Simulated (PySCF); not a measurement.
# COS: core binding energies at several levels of theory

How much do the core binding energies of COS (`O=C=S`) depend on the level of theory, and what does each level cost?

Programs: PySCF 2.14.0, with density-fitted response routines of our own. Each step states its level of theory. These are calculated values for one molecule in the gas phase, unless marked as measured. Atoms count from 0, in the outputs and in this text.

**Experimental background.**

Zheng, Zhang, Jin, Southworth, Cheng, Phys. Chem. Chem. Phys. 2022, 24, 13587 reports, for the gas: S1s binding energy of S2 2478.7 eV.

Reference energies for non-relativistic core ionization potentials, arXiv:2604.05920 reports, for the gas: O1s binding energy of O0 540.3 eV; C1s binding energy of C1 295.2 eV.

How close the calculation comes is told below.

### 1 The starting structure

3 atoms, charge 0, multiplicity 1; geometry from: GFN2-xTB. The atoms were then displaced at random by about 0.01 Å, so the start is not that level's minimum.

Bonds of the start (Å): O0–C1 1.12, C1–S2 1.52.

### 2 Geometry optimisation at PBE0-D3(BJ)/def2-SVP

What the job is given:

```
{"job": {"xc": "PBE0", "basis": "def2-SVP", "d3": "d3bj", "grid": 1, "shake": 0.01, "kind": "geom"}, "charge": 0, "multiplicity": 1}
O     -1.231700     0.302520    -0.002360
C     -0.127400     0.091070    -0.006580
S      1.365120    -0.216640    -0.010240
```

Command:

```sh
$ OMP_NUM_THREADS=1 python probes_run.py task.json out
```

The driver reads the jobs from task.json and runs them one after another.

The log of the run:

```text
step   0  E = -511.06363570  max force = 0.080596
step   1  E = -511.06771234  max force = 0.014427
step   2  E = -511.06780393  max force = 0.004600
step   3  E = -511.06781253  max force = 0.000228
optimisation converged
```

Wall time 2.1 s (1 thread of Arm Neoverse V1, shared host); peak memory 0.26 GiB.

Along the way:

| step | energy from step 0 (eV) | largest force component (eV/Å) |
| --- | --- | --- |
| 0 | 0.0000 | 4.1444 |
| 1 | -0.1109 | 0.7419 |
| 2 | -0.1134 | 0.2365 |
| 3 | -0.1137 | 0.0117 |

Distances of close pairs at the start and the end, largest changes first:

| bond | before (Å) | after (Å) | change (Å) |
| --- | --- | --- | --- |
| C1–S2 | 1.524 | 1.564 | +0.040 |
| O0–C1 | 1.124 | 1.156 | +0.032 |

The final coordinates are the input of the step that follows.

| at the end point | value |
| --- | --- |
| point group (found at 0.08 Å tolerance) | Cinfv |
| rotational constants (GHz, main isotopes) | 6.088, 6.088 |
| dipole moment (D) | 0.54 |

### 3 X-ray photoelectron lines: SCAN, X2C

What the job is given:

```
{"job": {"kind": "xps"}, "charge": 0, "multiplicity": 1}
O     -1.145608     0.327298     0.127064
C     -0.009980     0.109479     0.117709
S      1.525395    -0.185618     0.105104
```

Level: delta-SCF UKS SCAN, pcX-2 on the ionised atom, pcseg-1 elsewhere, spin-free X2C.

The log of the run:

```text
ground state, core basis on atom 0 (O), 77 functions
  cycle   1  E = -512.48935280  |g| = 6.59e-01
  cycle   2  E = -511.84359353  |g| = 1.92e+00
  cycle   3  E = -512.53300135  |g| = 3.16e-01
  cycle   4  E = -512.55657330  |g| = 1.59e-01
  cycle   5  E = -512.56401704  |g| = 2.32e-02
  cycle   6  E = -512.56416362  |g| = 5.41e-03
  cycle   7  E = -512.56417286  |g| = 1.63e-03
  cycle   8  E = -512.56417167  |g| = 1.65e-04
  E(ground) = -512.57940634 Eh
hole in O 1s of atom 0
  cycle   1  E = -491.87273594  |g| = 2.22e+00
  cycle   2  E = -490.23475607  |g| = 2.58e+00
  cycle   3  E = -491.90362660  |g| = 1.04e+00
  cycle   4  E = -492.20020102  |g| = 9.22e-01
  cycle   5  E = -492.69708931  |g| = 1.16e-01
  cycle   6  E = -492.70224968  |g| = 4.54e-02
  cycle   7  E = -492.70288936  |g| = 1.91e-02
  cycle   8  E = -492.70308471  |g| = 4.03e-03
  cycle   9  E = -492.70309588  |g| = 1.18e-03
  cycle  10  E = -492.70309687  |g| = 4.26e-04
  E(ion) = -492.72132551 Eh   <S^2> = 0.7678   hole on atom = 1.000   binding energy = 540.366 eV
ground state, core basis on atom 1 (C), 77 functions
  cycle   1  E = -512.53904823  |g| = 1.07e-01
  cycle   2  E = -512.52626457  |g| = 2.57e-01
  cycle   3  E = -512.54022487  |g| = 3.83e-02
  cycle   4  E = -512.54033587  |g| = 3.37e-02
  cycle   5  E = -512.54066450  |g| = 2.08e-03
  cycle   6  E = -512.54066606  |g| = 2.34e-04
  E(ground) = -512.55964597 Eh
hole in C 1s of atom 1
  cycle   1  E = -501.13022893  |g| = 1.50e+00
  cycle   2  E = -498.86119932  |g| = 2.39e+00
  cycle   3  E = -500.35223637  |g| = 1.47e+00
  cycle   4  E = -501.45316522  |g| = 7.49e-01
  cycle   5  E = -501.67504062  |g| = 1.24e-01
  cycle   6  E = -501.67548777  |g| = 1.08e-01
  cycle   7  E = -501.68244165  |g| = 2.02e-02
  cycle   8  E = -501.68262052  |g| = 6.75e-03
  cycle   9  E = -501.68265677  |g| = 1.69e-03
  cycle  10  E = -501.68265923  |g| = 2.42e-03
  cycle  11  E = -501.68266181  |g| = 1.29e-03
  cycle  12  E = -501.68266280  |g| = 1.40e-04
  E(ion) = -501.70278046 Eh   <S^2> = 0.7971   hole on atom = 1.000   binding energy = 295.430 eV
ground state, core basis on atom 2 (S), 88 functions
  cycle   1  E = -512.68135828  |g| = 4.06e-01
  cycle   2  E = -512.67901465  |g| = 1.00e-01
  cycle   3  E = -512.66424625  |g| = 2.45e-01
  cycle   4  E = -512.68153117  |g| = 4.94e-02
  cycle   5  E = -512.68197901  |g| = 1.30e-02
  cycle   6  E = -512.68201778  |g| = 8.98e-04
  cycle   7  E = -512.68201582  |g| = 1.55e-04
  E(ground) = -512.68604437 Eh
hole in S 1s of atom 2
  cycle   1  E = -420.40544981  |g| = 5.08e+00
  cycle   2  E = -420.35659003  |g| = 2.35e+00
  cycle   3  E = -418.64514440  |g| = 2.31e+00
  cycle   4  E = -421.49027863  |g| = 4.57e-01
  cycle   5  E = -421.36121405  |g| = 7.76e-01
  cycle   6  E = -421.59655274  |g| = 4.47e-02
  cycle   7  E = -421.59738274  |g| = 1.47e-02
  cycle   8  E = -421.59746474  |g| = 3.56e-03
  cycle   9  E = -421.59747043  |g| = 8.21e-04
  cycle  10  E = -421.59747095  |g| = 3.30e-04
  E(ion) = -421.59431859 Eh   <S^2> = 0.7516   hole on atom = 1.000   binding energy = 2478.732 eV
hole in S 2p of atom 2
  cycle   1  E = -505.95826015  |g| = 1.51e+00
  cycle   2  E = -505.53051252  |g| = 1.53e+00
  cycle   3  E = -505.80940754  |g| = 1.10e+00
  cycle   4  E = -506.37490399  |g| = 6.87e-02
  cycle   5  E = -506.37543545  |g| = 2.52e-02
  cycle   6  E = -506.37534496  |g| = 2.72e-02
  cycle   7  E = -506.37570918  |g| = 3.14e-03
  cycle   8  E = -506.37571420  |g| = 9.68e-04
  cycle   9  E = -506.37571562  |g| = 5.03e-04
  cycle  10  E = -506.37571600  |g| = 2.42e-04
  E(ion) = -506.38670014 Eh   <S^2> = 0.7532   hole on atom = 1.001   binding energy = 171.414 eV
  2p3/2 = 170.850 eV   2p1/2 = 172.089 eV
```

Wall time 3.9 s (1 thread of Arm Neoverse V1, shared host); peak memory 0.29 GiB.

Binding energies by hole, beside the orbital energy of the ground state; the difference holds orbital relaxation and, for a density functional, its self-interaction error:

| hole | stands for | environment | ΔSCF (eV; 2p as the shell's mean) | −ε (eV) | ⟨S²⟩ | measured (eV) |
| --- | --- | --- | --- | --- | --- | --- |
| O1s on O0 | O0 | carbonyl oxygen | 540.37 | 519.0 | 0.768 | 540.30 |
| C1s on C1 | C1 | central carbon of a heterocumulene | 295.43 | 278.1 | 0.797 | 295.20 |
| S1s on S2 | S2 | thione sulfur | 2478.73 | 2416.0 | 0.752 | 2478.70 |
| S2p on S2 | S2 | thione sulfur | 171.26 | 159.1 | 0.753 | – |

Measured: gas; Zheng, Zhang, Jin, Southworth, Cheng, Phys. Chem. Chem. Phys. 2022, 24, 13587; gas; Reference energies for non-relativistic core ionization potentials, arXiv:2604.05920.

With the spin-orbit splitting: S2 2p3/2 170.85, 2p1/2 172.09 eV. The table gives each 2p level as the mean over the whole 2p shell (two parts 2p3/2, one part 2p1/2), which differs a little from the single hole in the log.

### 4 Core holes by ΔSCF: r2SCAN, X2C

What the job is given:

```
{"job": {"kind": "xps", "xc": "r2SCAN"}, "charge": 0, "multiplicity": 1}
O     -1.145608     0.327298     0.127064
C     -0.009980     0.109479     0.117709
S      1.525395    -0.185618     0.105104
```

With the program's defaults for keys left out, this is: delta-SCF UKS r2SCAN, pcX-2 on the ionised atom, pcseg-1 elsewhere, spin-free X2C.

The log of the run:

```text
ground state, core basis on atom 0 (O), 77 functions
  cycle   1  E = -512.42467563  |g| = 6.66e-01
  cycle   2  E = -511.69258530  |g| = 2.00e+00
  cycle   3  E = -512.47372834  |g| = 3.03e-01
  cycle   4  E = -512.49564429  |g| = 1.60e-01
  cycle   5  E = -512.50331836  |g| = 2.41e-02
  cycle   6  E = -512.50347617  |g| = 4.01e-03
  cycle   7  E = -512.50347975  |g| = 6.23e-04
  cycle   8  E = -512.50348149  |g| = 8.24e-05
  E(ground) = -512.50489819 Eh
hole in O 1s of atom 0
  cycle   1  E = -491.82034731  |g| = 2.22e+00
  cycle   2  E = -490.11496774  |g| = 2.61e+00
  cycle   3  E = -491.86596453  |g| = 1.01e+00
  cycle   4  E = -492.10507911  |g| = 9.52e-01
  cycle   5  E = -492.63758932  |g| = 1.26e-01
  cycle   6  E = -492.64473672  |g| = 4.85e-02
  cycle   7  E = -492.64537097  |g| = 2.21e-02
  cycle   8  E = -492.64562896  |g| = 6.60e-03
  cycle   9  E = -492.64565979  |g| = 7.86e-04
  cycle  10  E = -492.64566056  |g| = 4.87e-04
  E(ion) = -492.64696349 Eh   <S^2> = 0.7653   hole on atom = 1.000   binding energy = 540.362 eV
ground state, core basis on atom 1 (C), 77 functions
  cycle   1  E = -512.48160906  |g| = 1.10e-01
  cycle   2  E = -512.47191151  |g| = 2.40e-01
  cycle   3  E = -512.48270771  |g| = 4.18e-02
  cycle   4  E = -512.48260486  |g| = 4.25e-02
  cycle   5  E = -512.48316735  |g| = 7.13e-04
  cycle   6  E = -512.48316729  |g| = 1.49e-04
  E(ground) = -512.48386534 Eh
hole in C 1s of atom 1
  cycle   1  E = -501.08486076  |g| = 1.50e+00
  cycle   2  E = -498.82023907  |g| = 2.38e+00
  cycle   3  E = -500.27589110  |g| = 1.48e+00
  cycle   4  E = -501.40212594  |g| = 7.47e-01
  cycle   5  E = -501.61907856  |g| = 1.31e-01
  cycle   6  E = -501.62132375  |g| = 1.09e-01
  cycle   7  E = -501.62864025  |g| = 1.38e-02
  cycle   8  E = -501.62875423  |g| = 4.54e-03
  cycle   9  E = -501.62878215  |g| = 2.63e-03
  cycle  10  E = -501.62879234  |g| = 2.80e-03
  cycle  11  E = -501.62879674  |g| = 1.04e-03
  cycle  12  E = -501.62879753  |g| = 1.73e-04
  E(ion) = -501.62965819 Eh   <S^2> = 0.7983   hole on atom = 1.000   binding energy = 295.358 eV
ground state, core basis on atom 2 (S), 88 functions
  cycle   1  E = -512.61179111  |g| = 4.29e-01
  cycle   2  E = -512.61186027  |g| = 4.55e-02
  cycle   3  E = -512.61085064  |g| = 7.00e-02
  cycle   4  E = -512.61168328  |g| = 3.97e-02
  cycle   5  E = -512.61209029  |g| = 6.03e-03
  cycle   6  E = -512.61209867  |g| = 1.38e-03
  cycle   7  E = -512.61209940  |g| = 9.01e-05
  E(ground) = -512.61162119 Eh
hole in S 1s of atom 2
  cycle   1  E = -420.36689326  |g| = 5.09e+00
  cycle   2  E = -420.24863076  |g| = 2.37e+00
  cycle   3  E = -418.45204533  |g| = 2.36e+00
  cycle   4  E = -421.42196388  |g| = 4.70e-01
  cycle   5  E = -421.27698366  |g| = 8.11e-01
  cycle   6  E = -421.53526123  |g| = 4.04e-02
  cycle   7  E = -421.53597494  |g| = 1.33e-02
  cycle   8  E = -421.53603991  |g| = 1.38e-03
  cycle   9  E = -421.53604024  |g| = 5.67e-04
  cycle  10  E = -421.53604074  |g| = 6.31e-05
  E(ion) = -421.53643939 Eh   <S^2> = 0.7523   hole on atom = 1.000   binding energy = 2478.282 eV
hole in S 2p of atom 2
  cycle   1  E = -505.90837742  |g| = 1.51e+00
  cycle   2  E = -505.43403131  |g| = 1.55e+00
  cycle   3  E = -505.73860504  |g| = 1.11e+00
  cycle   4  E = -506.31188014  |g| = 5.12e-02
  cycle   5  E = -506.31215932  |g| = 3.23e-02
  cycle   6  E = -506.31248222  |g| = 1.62e-02
  cycle   7  E = -506.31262214  |g| = 2.98e-03
  cycle   8  E = -506.31262663  |g| = 4.51e-04
  E(ion) = -506.31191067 Eh   <S^2> = 0.7517   hole on atom = 1.001   binding energy = 171.424 eV
  2p3/2 = 170.903 eV   2p1/2 = 172.133 eV
```

Run time: 3.8 s. Hardware: 1 thread of Arm Neoverse V1, shared host; peak memory 0.29 GiB.

The holes in one table. −ε is the ground-state orbital energy:

| hole | stands for | environment | ΔSCF (eV; 2p as the shell's mean) | −ε (eV) | ⟨S²⟩ | measured (eV) |
| --- | --- | --- | --- | --- | --- | --- |
| O1s on O0 | O0 | carbonyl oxygen | 540.36 | 518.5 | 0.765 | 540.30 |
| C1s on C1 | C1 | central carbon of a heterocumulene | 295.36 | 277.6 | 0.798 | 295.20 |
| S1s on S2 | S2 | thione sulfur | 2478.28 | 2417.4 | 0.752 | 2478.70 |
| S2p on S2 | S2 | thione sulfur | 171.31 | 158.5 | 0.752 | – |

Measured: gas; Zheng, Zhang, Jin, Southworth, Cheng, Phys. Chem. Chem. Phys. 2022, 24, 13587; gas; Reference energies for non-relativistic core ionization potentials, arXiv:2604.05920.

With the spin-orbit splitting: S2 2p3/2 170.90, 2p1/2 172.13 eV. The table gives each 2p level as the mean over the whole 2p shell (two parts 2p3/2, one part 2p1/2), which differs a little from the single hole in the log.

### 5 X-ray photoelectron lines: B3LYP, X2C

What the job is given:

```
{"job": {"kind": "xps", "xc": "B3LYP"}, "charge": 0, "multiplicity": 1}
O     -1.145608     0.327298     0.127064
C     -0.009980     0.109479     0.117709
S      1.525395    -0.185618     0.105104
```

With the program's defaults for keys left out, this is: delta-SCF UKS B3LYP, pcX-2 on the ionised atom, pcseg-1 elsewhere, spin-free X2C.

The log of the run:

```text
ground state, core basis on atom 0 (O), 77 functions
  cycle   1  E = -512.51825303  |g| = 7.05e-01
  cycle   2  E = -512.00258613  |g| = 1.80e+00
  cycle   3  E = -512.59144232  |g| = 2.33e-01
  cycle   4  E = -512.60500373  |g| = 1.11e-01
  cycle   5  E = -512.60844954  |g| = 1.46e-02
  cycle   6  E = -512.60850775  |g| = 2.64e-03
  cycle   7  E = -512.60850992  |g| = 1.03e-04
  E(ground) = -512.60848274 Eh
hole in O 1s of atom 0
  cycle   1  E = -491.92844180  |g| = 2.24e+00
  cycle   2  E = -490.62232575  |g| = 2.51e+00
  cycle   3  E = -492.19471628  |g| = 8.96e-01
  cycle   4  E = -492.35606633  |g| = 8.36e-01
  cycle   5  E = -492.75231343  |g| = 9.21e-02
  cycle   6  E = -492.75610426  |g| = 2.58e-02
  cycle   7  E = -492.75634459  |g| = 7.58e-03
  cycle   8  E = -492.75637738  |g| = 1.38e-03
  cycle   9  E = -492.75638179  |g| = 6.16e-04
  cycle  10  E = -492.75638280  |g| = 2.92e-04
  E(ion) = -492.75637380 Eh   <S^2> = 0.7609   hole on atom = 1.000   binding energy = 540.203 eV
ground state, core basis on atom 1 (C), 77 functions
  cycle   1  E = -512.58622493  |g| = 7.82e-02
  cycle   2  E = -512.58284458  |g| = 1.50e-01
  cycle   3  E = -512.58692484  |g| = 2.08e-02
  cycle   4  E = -512.58691901  |g| = 1.88e-02
  cycle   5  E = -512.58702552  |g| = 2.70e-04
  cycle   6  E = -512.58702498  |g| = 3.84e-05
  E(ground) = -512.58702006 Eh
hole in C 1s of atom 1
  cycle   1  E = -501.17922878  |g| = 1.51e+00
  cycle   2  E = -499.24320039  |g| = 2.34e+00
  cycle   3  E = -500.84048541  |g| = 1.22e+00
  cycle   4  E = -501.49159635  |g| = 7.39e-01
  cycle   5  E = -501.71635436  |g| = 9.26e-02
  cycle   6  E = -501.71951088  |g| = 6.31e-02
  cycle   7  E = -501.72187377  |g| = 7.22e-03
  cycle   8  E = -501.72192761  |g| = 2.65e-03
  cycle   9  E = -501.72195528  |g| = 2.36e-03
  cycle  10  E = -501.72197161  |g| = 1.98e-03
  cycle  11  E = -501.72198296  |g| = 5.10e-04
  cycle  12  E = -501.72198447  |g| = 4.77e-04
  E(ion) = -501.72197923 Eh   <S^2> = 0.7872   hole on atom = 1.000   binding energy = 295.653 eV
ground state, core basis on atom 2 (S), 88 functions
  cycle   1  E = -512.71676300  |g| = 2.25e-01
  cycle   2  E = -512.71693015  |g| = 4.24e-02
  cycle   3  E = -512.71686661  |g| = 3.42e-02
  cycle   4  E = -512.71694184  |g| = 2.56e-02
  cycle   5  E = -512.71708449  |g| = 1.51e-03
  cycle   6  E = -512.71708531  |g| = 7.46e-04
  cycle   7  E = -512.71708562  |g| = 7.36e-05
  E(ground) = -512.71715276 Eh
hole in S 1s of atom 2
  cycle   1  E = -420.52334588  |g| = 5.14e+00
  cycle   2  E = -420.70555805  |g| = 2.24e+00
  cycle   3  E = -419.91926537  |g| = 1.90e+00
  cycle   4  E = -421.64420028  |g| = 3.23e-01
  cycle   5  E = -421.68232436  |g| = 2.15e-01
  cycle   6  E = -421.69814778  |g| = 1.14e-01
  cycle   7  E = -421.70271430  |g| = 1.24e-02
  cycle   8  E = -421.70277513  |g| = 2.73e-03
  cycle   9  E = -421.70277896  |g| = 4.54e-04
  E(ion) = -421.70284858 Eh   <S^2> = 0.7516   hole on atom = 1.000   binding energy = 2476.625 eV
hole in S 2p of atom 2
  cycle   1  E = -506.02294406  |g| = 1.51e+00
  cycle   2  E = -505.79792454  |g| = 1.37e+00
  cycle   3  E = -506.10306235  |g| = 8.68e-01
  cycle   4  E = -506.42520638  |g| = 7.96e-02
  cycle   5  E = -506.42515706  |g| = 6.85e-02
  cycle   6  E = -506.42745289  |g| = 1.09e-02
  cycle   7  E = -506.42750442  |g| = 1.64e-03
  cycle   8  E = -506.42750503  |g| = 3.55e-04
  E(ion) = -506.42756695 Eh   <S^2> = 0.7518   hole on atom = 1.001   binding energy = 171.148 eV
  2p3/2 = 170.629 eV   2p1/2 = 171.855 eV
```

It took 4.4 s on 1 thread of Arm Neoverse V1, shared host; peak memory 0.31 GiB.

Binding energies by hole, beside the orbital energy of the ground state; the difference holds orbital relaxation and, for a density functional, its self-interaction error:

| hole | stands for | environment | ΔSCF (eV; 2p as the shell's mean) | −ε (eV) | ⟨S²⟩ | measured (eV) |
| --- | --- | --- | --- | --- | --- | --- |
| O1s on O0 | O0 | carbonyl oxygen | 540.20 | 523.3 | 0.761 | 540.30 |
| C1s on C1 | C1 | central carbon of a heterocumulene | 295.65 | 281.5 | 0.787 | 295.20 |
| S1s on S2 | S2 | thione sulfur | 2476.63 | 2426.1 | 0.752 | 2478.70 |
| S2p on S2 | S2 | thione sulfur | 171.04 | 161.3 | 0.752 | – |

Measured: gas; Zheng, Zhang, Jin, Southworth, Cheng, Phys. Chem. Chem. Phys. 2022, 24, 13587; gas; Reference energies for non-relativistic core ionization potentials, arXiv:2604.05920.

With the spin-orbit splitting: S2 2p3/2 170.63, 2p1/2 171.86 eV. The table gives each 2p level as the mean over the whole 2p shell (two parts 2p3/2, one part 2p1/2), which differs a little from the single hole in the log.

### 6 Core-electron binding energies: PBE0, X2C

What the job is given:

```
{"job": {"kind": "xps", "xc": "PBE0"}, "charge": 0, "multiplicity": 1}
O     -1.145608     0.327298     0.127064
C     -0.009980     0.109479     0.117709
S      1.525395    -0.185618     0.105104
```

With the program's defaults for keys left out, this is: delta-SCF UKS PBE0, pcX-2 on the ionised atom, pcseg-1 elsewhere, spin-free X2C.

The log of the run:

```text
ground state, core basis on atom 0 (O), 77 functions
  cycle   1  E = -512.24159641  |g| = 6.58e-01
  cycle   2  E = -511.88715833  |g| = 1.54e+00
  cycle   3  E = -512.31217086  |g| = 1.89e-01
  cycle   4  E = -512.32136551  |g| = 7.84e-02
  cycle   5  E = -512.32306065  |g| = 1.02e-02
  cycle   6  E = -512.32308615  |g| = 1.74e-03
  cycle   7  E = -512.32308646  |g| = 9.09e-05
  E(ground) = -512.32296564 Eh
hole in O 1s of atom 0
  cycle   1  E = -491.65838120  |g| = 2.23e+00
  cycle   2  E = -490.58247288  |g| = 2.38e+00
  cycle   3  E = -492.00573477  |g| = 8.41e-01
  cycle   4  E = -492.17832418  |g| = 7.39e-01
  cycle   5  E = -492.48613476  |g| = 8.01e-02
  cycle   6  E = -492.48878511  |g| = 2.05e-02
  cycle   7  E = -492.48894844  |g| = 4.61e-03
  cycle   8  E = -492.48896571  |g| = 1.13e-03
  cycle   9  E = -492.48897113  |g| = 7.38e-04
  cycle  10  E = -492.48897456  |g| = 3.75e-04
  E(ion) = -492.48888163 Eh   <S^2> = 0.7635   hole on atom = 1.000   binding energy = 539.713 eV
ground state, core basis on atom 1 (C), 77 functions
  cycle   1  E = -512.30085771  |g| = 9.29e-02
  cycle   2  E = -512.29744201  |g| = 1.53e-01
  cycle   3  E = -512.30165858  |g| = 2.73e-02
  cycle   4  E = -512.30171932  |g| = 1.82e-02
  cycle   5  E = -512.30182124  |g| = 2.49e-04
  cycle   6  E = -512.30182100  |g| = 6.57e-05
  E(ground) = -512.30173819 Eh
hole in C 1s of atom 1
  cycle   1  E = -500.91265536  |g| = 1.51e+00
  cycle   2  E = -499.25250807  |g| = 2.22e+00
  cycle   3  E = -500.73069153  |g| = 1.11e+00
  cycle   4  E = -501.23939119  |g| = 7.08e-01
  cycle   5  E = -501.44997721  |g| = 8.32e-02
  cycle   6  E = -501.45327106  |g| = 4.70e-02
  cycle   7  E = -501.45458836  |g| = 5.60e-03
  cycle   8  E = -501.45465986  |g| = 3.08e-03
  cycle   9  E = -501.45471933  |g| = 3.59e-03
  cycle  10  E = -501.45476307  |g| = 2.52e-03
  cycle  11  E = -501.45479219  |g| = 7.18e-04
  cycle  12  E = -501.45479909  |g| = 6.56e-04
  cycle  13  E = -501.45479976  |g| = 6.90e-05
  E(ion) = -501.45473239 Eh   <S^2> = 0.8128   hole on atom = 1.000   binding energy = 295.162 eV
ground state, core basis on atom 2 (S), 88 functions
  cycle   1  E = -512.43143958  |g| = 2.78e-01
  cycle   2  E = -512.43150177  |g| = 3.77e-02
  cycle   3  E = -512.43110922  |g| = 4.93e-02
  cycle   4  E = -512.43159550  |g| = 1.90e-02
  cycle   5  E = -512.43167794  |g| = 2.56e-03
  cycle   6  E = -512.43167851  |g| = 5.86e-04
  cycle   7  E = -512.43167970  |g| = 4.83e-05
  E(ground) = -512.43177276 Eh
hole in S 1s of atom 2
  cycle   1  E = -420.26213403  |g| = 5.13e+00
  cycle   2  E = -420.59368283  |g| = 2.10e+00
  cycle   3  E = -420.11851927  |g| = 1.66e+00
  cycle   4  E = -421.39086715  |g| = 3.13e-01
  cycle   5  E = -421.43919598  |g| = 7.96e-02
  cycle   6  E = -421.44050700  |g| = 6.86e-02
  cycle   7  E = -421.44223929  |g| = 1.21e-02
  cycle   8  E = -421.44229718  |g| = 2.38e-03
  cycle   9  E = -421.44229892  |g| = 3.28e-04
  E(ion) = -421.44239109 Eh   <S^2> = 0.7517   hole on atom = 1.000   binding energy = 2475.947 eV
hole in S 2p of atom 2
  cycle   1  E = -505.74550528  |g| = 1.51e+00
  cycle   2  E = -505.62138895  |g| = 1.26e+00
  cycle   3  E = -505.89098428  |g| = 7.79e-01
  cycle   4  E = -506.14798973  |g| = 7.84e-02
  cycle   5  E = -506.14806759  |g| = 6.77e-02
  cycle   6  E = -506.15028210  |g| = 7.94e-03
  cycle   7  E = -506.15030998  |g| = 1.39e-03
  cycle   8  E = -506.15031132  |g| = 3.35e-04
  E(ion) = -506.15038762 Eh   <S^2> = 0.7521   hole on atom = 1.001   binding energy = 170.925 eV
  2p3/2 = 170.410 eV   2p1/2 = 171.632 eV
```

It took 4.2 s on 1 thread of Arm Neoverse V1, shared host; peak memory 0.32 GiB.

Binding energies by hole, beside the orbital energy of the ground state; the difference holds orbital relaxation and, for a density functional, its self-interaction error:

| hole | stands for | environment | ΔSCF (eV; 2p as the shell's mean) | −ε (eV) | ⟨S²⟩ | measured (eV) |
| --- | --- | --- | --- | --- | --- | --- |
| O1s on O0 | O0 | carbonyl oxygen | 539.71 | 525.5 | 0.763 | 540.30 |
| C1s on C1 | C1 | central carbon of a heterocumulene | 295.16 | 282.9 | 0.813 | 295.20 |
| S1s on S2 | S2 | thione sulfur | 2475.95 | 2430.7 | 0.752 | 2478.70 |
| S2p on S2 | S2 | thione sulfur | 170.82 | 162.5 | 0.752 | – |

Measured: gas; Zheng, Zhang, Jin, Southworth, Cheng, Phys. Chem. Chem. Phys. 2022, 24, 13587; gas; Reference energies for non-relativistic core ionization potentials, arXiv:2604.05920.

With the spin-orbit splitting: S2 2p3/2 170.41, 2p1/2 171.63 eV. The table gives each 2p level as the mean over the whole 2p shell (two parts 2p3/2, one part 2p1/2), which differs a little from the single hole in the log.

(Continued in part 2 of 4.)
